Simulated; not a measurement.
Zinc-blende AlSb, treated with PBE-D3(BJ) (plane waves, PAW).

Numerical settings: plane-wave cutoff 520 eV, 10×10×10 k mesh, scalar-relativistic PAW data made under PBE.

Computed at the level's own relaxed cell.

```
AlSb
1.0
    0.00000     3.07452     3.07452
    3.07452     0.00000     3.07452
    3.07452     3.07452     0.00000
Al Sb
1 1
Direct
  0.00000   0.00000   0.00000
  0.75000   0.75000   0.75000
```

Question: Give the elastic tensor (Voigt notation, GPa, ions relaxed, in the Cartesian axes of the cell as printed).

Answer: 
```
   81.2    40.9    40.9     0.0     0.0     0.0
   40.9    81.2    40.9     0.0     0.0     0.0
   40.9    40.9    81.2     0.0     0.0     0.0
    0.0     0.0     0.0    37.9     0.0     0.0
    0.0     0.0     0.0     0.0    37.9     0.0
    0.0     0.0     0.0     0.0     0.0    37.9
```

Measured, for comparison: elastic constant C11 87.7 GPa, elastic constant C12 43.4 GPa, elastic constant C44 40.8 GPa (temperature not stated, not corrected to a static lattice; as tabulated in Oses et al. (2018), arXiv:1811.08464). Computed less measured: elastic constant C11 -7 %, elastic constant C12 -6 %, elastic constant C44 -7 %.

Note: the dispersion coefficients are held fixed in the derivatives.

The computed numbers hold no vibrational or temperature effects.
